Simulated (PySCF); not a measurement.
**r2SCAN/STO-6G run of SiO (SMILES O=[Si])**

What is the vertical singlet–triplet gap of SiO at r2SCAN/STO-6G? 

The calculation is run with PySCF 2.14.0.

24 further runs of the same task are left out: 13 that didn't finish, 11 set aside as unsound or not needed.

**What is known from experiment.**

The adiabatic ionisation energy of gaseous SiO is estimated as $11.59 \pm 0.01$ eV from 1+1 REMPI of a laser-ablated plume in a Paul trap, allowing for a lowering of the threshold by the trap field of at most about 17 meV [1]. An earlier photoelectron value, quoted in the same work, is $11.61 \pm 0.01$ eV [1]. The two agree within their uncertainties, though the photoelectron value is reported to disagree with an earlier fit to a Rydberg series [1].

The $A\,^1\Pi \leftarrow X\,^1\Sigma^+$ absorption of SiO in solid neon is a vibrational progression that starts at about 235 nm at 6 K [2] and extends to shorter wavelengths. A very weak progression from laser-vaporised $\mathrm{Mg_2SiO_4}$, also in neon, originates at 234 nm at 6.3 K [3]. In the gas, REMPI places the (5,0) band at 213.977 nm and the (6,0) band at 210.47 nm [1]. These are origins and single vibronic bands, not vertical excitation energies.

The Si–O stretching fundamental in solid neon lies at 1228 $\mathrm{cm^{-1}}$ at 6.3 K [3]; a second study, at 6.5 K, finds 1228.5 $\mathrm{cm^{-1}}$ in one experiment and 1228.0 $\mathrm{cm^{-1}}$ in the others [4]. Anharmonicity puts the harmonic wavenumber of the free molecule roughly 12 $\mathrm{cm^{-1}}$ above its fundamental.

Sources

[1] "IP determination and 1+1 REMPI spectrum of SiO at 210-220 nm with implications for SiO$^{+}$ ion trap loading" (2017, arXiv:1710.08905)
[2] "Formation of silicon oxide grains at low temperature" (2013, arXiv:1312.5517)
[3] "Cold condensation of dust in the ISM" (2015, arXiv:1502.00388)
[4] "Separate silicate and carbonaceous solids formed from mixed atomic and molecular species diffusing in neon ice" (2020, arXiv:2002.10728)

This is context; the session makes no direct comparison.

## (1) The system as given

The species is SiO (2 atoms), meant as a singlet with charge 0. As SMILES, `O=[Si]`. The shape is that of a PBE0-D4/def2-TZVP optimisation.

Bond lengths: O1–Si2 1.509 Å.

## (2) The energy at r2SCAN/STO-6G

File run.py:

```python
# O=[Si]
from pyscf import gto, dft

system = gto.M(
    atom='''
O     -1.210748     0.437472    -0.612271
Si     1.210748    -0.437472     0.612271
''',
    unit='bohr',
    verbose=4,
    spin=0,
    max_memory=1860,
    basis='sto-6g',
)

calc0 = dft.RKS(system)
calc0.xc = 'r2scan'
calc0.grids.level = 5
calc0.conv_tol = 1e-10
calc0.kernel()
if not calc0.converged:
    calc0 = calc0.newton().run(calc0.mo_coeff, calc0.mo_occ)

etot = calc0.e_tot
print(f'total energy: {etot:.8f} hartree')
```

The run is started by

```console
$ OMP_NUM_THREADS=1 python run.py
```

What it wrote:

```text
PySCF version 2.14.0

[INPUT] num. atoms = 2
[INPUT] num. electrons = 22
[INPUT] charge = 0
[INPUT] spin (= nelec alpha-beta = 2S) = 0
[INPUT] symmetry False subgroup None
[INPUT] Mole.unit = bohr
[INPUT] Symbol           X                Y                Z      unit          X                Y                Z       unit  Magmom
[INPUT]  1 O     -0.640700249767   0.231500212816  -0.323999860107 AA   -1.210748000000   0.437472000000  -0.612271000000 Bohr   0.0
[INPUT]  2 Si     0.640700249767  -0.231500212816   0.323999860107 AA    1.210748000000  -0.437472000000   0.612271000000 Bohr   0.0

nuclear repulsion = 39.2833210508987
number of shells = 8
number of NR pGTOs = 84
number of NR cGTOs = 14
basis = sto-6g
ecp = {}

******** <class 'pyscf.dft.rks.RKS'> ********
method = RKS
initial guess = minao
damping factor = 0
level_shift factor = 0
DIIS = <class 'pyscf.scf.diis.CDIIS'>
diis_start_cycle = 1
diis_space = 8
diis_damp = 0
SCF conv_tol = 1e-10
SCF conv_tol_grad = None
SCF max_cycles = 50
direct_scf = True
direct_scf_tol = 1e-13
XC library pyscf.dft.libxc version 7.0.0
    S. Lehtola, C. Steigemann, M. J.T. Oliveira, and M. A.L. Marques.,  SoftwareX 7, 1–5 (2018)
XC functionals = r2scan
    J. W. Furness, A. D. Kaplan, J. Ning, J. P. Perdew, and J. Sun.,  J. Phys. Chem. Lett. 11, 8208-8215 (2020)
    J. W. Furness, A. D. Kaplan, J. Ning, J. P. Perdew, and J. Sun.,  J. Phys. Chem. Lett. 11, 9248-9248 (2020)
    J. W. Furness, A. D. Kaplan, J. Ning, J. P. Perdew, and J. Sun.,  J. Phys. Chem. Lett. 11, 8208-8215 (2020)
    J. W. Furness, A. D. Kaplan, J. Ning, J. P. Perdew, and J. Sun.,  J. Phys. Chem. Lett. 11, 9248-9248 (2020)
radial grids:
    Treutler-Ahlrichs [JCP 102, 346 (1995); DOI:10.1063/1.469408] (M4) radial grids

becke partition: Becke, JCP 88, 2547 (1988); DOI:10.1063/1.454033
pruning grids: <function nwchem_prune>
grids dens level: 5
symmetrized grids: False
atomic radii adjust function: <function treutler_atomic_radii_adjust>
small_rho_cutoff = 0
Set gradient conv threshold to 1e-05
Initial guess from minao.
tot grids = 86536
init E= -363.201956862989
  HOMO = -0.272455441714413  LUMO = -0.0117981632004729  gap/eV = 7.09285
cycle= 1 E= -362.938548476433  delta_E= 0.263  |g|= 0.81  |ddm|= 2.01
  HOMO = 0.150594733100083  LUMO = 0.384385168674302  gap/eV = 6.36176
cycle= 2 E= -359.312733728495  delta_E= 3.63  |g|= 2.65  |ddm|= 4.47
  HOMO = -0.121301571684865  LUMO = 0.107903895525776  gap/eV = 6.23700
cycle= 3 E= -363.248887319814  delta_E= -3.94  |g|= 0.219  |ddm|= 3.86
  HOMO = -0.132169197312911  LUMO = 0.095034210174291  gap/eV = 6.18252
cycle= 4 E= -363.249640168294  delta_E= -0.000753  |g|= 0.214  |ddm|= 0.0402
  HOMO = -0.131565091501412  LUMO = 0.0947251653644215  gap/eV = 6.15767
cycle= 5 E= -363.25043637823  delta_E= -0.000796  |g|= 0.208  |ddm|= 0.0126
  HOMO = -0.126687208477631  LUMO = 0.0962180365756827  gap/eV = 6.06556
cycle= 6 E= -363.262825749529  delta_E= -0.0124  |g|= 0.0711  |ddm|= 0.153
  HOMO = -0.122380965759563  LUMO = 0.0977276817169017  gap/eV = 5.98946
cycle= 7 E= -363.264390595285  delta_E= -0.00156  |g|= 0.00541  |ddm|= 0.0813
  HOMO = -0.12260809559508  LUMO = 0.0976749700817172  gap/eV = 5.99421
cycle= 8 E= -363.264399475867  delta_E= -8.88e-06  |g|= 0.000239  |ddm|= 0.0059
  HOMO = -0.122598819326949  LUMO = 0.0976783528382639  gap/eV = 5.99405
cycle= 9 E= -363.264399492762  delta_E= -1.69e-08  |g|= 4.62e-05  |ddm|= 0.000208
  HOMO = -0.122596778711768  LUMO = 0.0976790481976814  gap/eV = 5.99401
cycle= 10 E= -363.264399493417  delta_E= -6.56e-10  |g|= 8.65e-07  |ddm|= 4.82e-05
  HOMO = -0.122596807727893  LUMO = 0.0976790171938049  gap/eV = 5.99401
cycle= 11 E= -363.264399493417  delta_E=    0  |g|= 1.01e-07  |ddm|= 8.94e-07
  HOMO = -0.122596786795089  LUMO = 0.0976790234525792  gap/eV = 5.99401
Extra cycle  E= -363.264399493417  delta_E= 2.84e-13  |g|= 4.4e-07  |ddm|= 5.63e-07
converged SCF energy = -363.264399493417
total energy: -363.26439949 hartree
```

Wall time 2.1 s (1 thread of Intel Xeon Platinum 8488C (Sapphire Rapids), shared host); peak memory 0.16 GiB.

## (3) The triplet, same level

File job.py:

```python
from pyscf import gto, dft

mol = gto.Mole()
mol.atom = [
    ('O', (-0.640700, 0.231500, -0.324000)),
    ('Si', (0.640700, -0.231500, 0.324000)),
]
mol.max_memory = 1860
mol.basis = 'sto-6g'
mol.verbose = 4
mol.spin = 2
mol.build()

mf = dft.UKS(mol)
mf.xc = 'r2scan'
mf.conv_tol = 1e-10
mf.grids.level = 5
mf.kernel()
if not mf.converged:
    mf = mf.newton().run(mf.mo_coeff, mf.mo_occ)

energy = mf.e_tot
print(f'total energy: {energy:.8f} hartree')
```

The run is started by

```console
$ OMP_NUM_THREADS=1 python job.py
```

What it wrote:

```text
PySCF version 2.14.0

[INPUT] num. atoms = 2
[INPUT] num. electrons = 22
[INPUT] charge = 0
[INPUT] spin (= nelec alpha-beta = 2S) = 2
[INPUT] symmetry False subgroup None
[INPUT] Mole.unit = angstrom
[INPUT] Symbol           X                Y                Z      unit          X                Y                Z       unit  Magmom
[INPUT]  1 O     -0.640700000000   0.231500000000  -0.324000000000 AA   -1.210747528009   0.437471597837  -0.612271264359 Bohr   0.0
[INPUT]  2 Si     0.640700000000  -0.231500000000   0.324000000000 AA    1.210747528009  -0.437471597837   0.612271264359 Bohr   0.0

nuclear repulsion = 39.2833323697854
number of shells = 8
number of NR pGTOs = 84
number of NR cGTOs = 14
basis = sto-6g
ecp = {}

[... 35 lines left out ...]
[... the frontier-level lines of each cycle are left out ...]
[... 3 lines left out ...]
[... 5 lines left out ...]
[... 5 lines left out ...]
[... 5 lines left out ...]
[... 5 lines left out ...]
[... 5 lines left out ...]
[... 5 lines left out ...]
[... 5 lines left out ...]

cycle= 8 E= -363.077983281068  delta_E= -8.88e-06  |g|= 0.000681  |ddm|= 0.00931


cycle= 9 E= -363.077983782647  delta_E= -5.02e-07  |g|= 0.000319  |ddm|= 0.00257


cycle= 10 E= -363.077983856834  delta_E= -7.42e-08  |g|= 3.12e-05  |ddm|= 0.000478


cycle= 11 E= -363.077983857733  delta_E= -8.99e-10  |g|= 1.15e-06  |ddm|= 8.46e-05


cycle= 12 E= -363.077983857752  delta_E= -1.96e-11  |g|= 5.34e-07  |ddm|= 4.17e-05


Extra cycle  E= -363.077983857768  delta_E= -1.57e-11  |g|= 5.24e-07  |ddm|= 3.93e-05
converged SCF energy = -363.077983857768  <S^2> = 2.0028749  2S+1 = 3.001916
total energy: -363.07798386 hartree
```

Run time: 3.9 s. Hardware: 1 thread of Intel Xeon Platinum 8488C (Sapphire Rapids), shared host; peak memory 0.18 GiB.

## (4) Outcome

At r2SCAN/STO-6G:

```
                                        quantity          value
                           singlet: total energy  -363.26440 Eh
                          singlet: dipole moment         1.33 D
                            singlet: HOMO energy       -3.34 eV
                            singlet: LUMO energy        2.66 eV
                          singlet: HOMO–LUMO gap        5.99 eV
                           triplet: total energy  -363.07798 Eh
                          triplet: dipole moment         1.68 D
                                   triplet: ⟨S²⟩          2.003
vertical energy of the triplet above the singlet       5.073 eV
```

**Reading.** At this shape the triplet lies 5.07 eV (117 kcal/mol) above the singlet. In a minimal basis such a difference can be off by several eV, whatever the method.
